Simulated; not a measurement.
Task: Al (fcc (Cu type), Fm-3m) is relaxed with plane-wave PAW PBE+D3(BJ). What lattice parameters of the conventional cell result?

Result: a = 3.982 Å.

Measured, for comparison: a (Å) 4.018 [static lattice; 0 K; as given in Daniel Mejia-Rodriguez, S. B. Trickey, Physical review. B. (2018), arXiv:1807.09216] against 3.982. The calculation is for a static lattice.

The cell was relaxed with PBE+D3(BJ) under the symmetry of its start. The pairwise dispersion correction was not fitted to metals.

Potentials: the later of the program's two PAW sets.
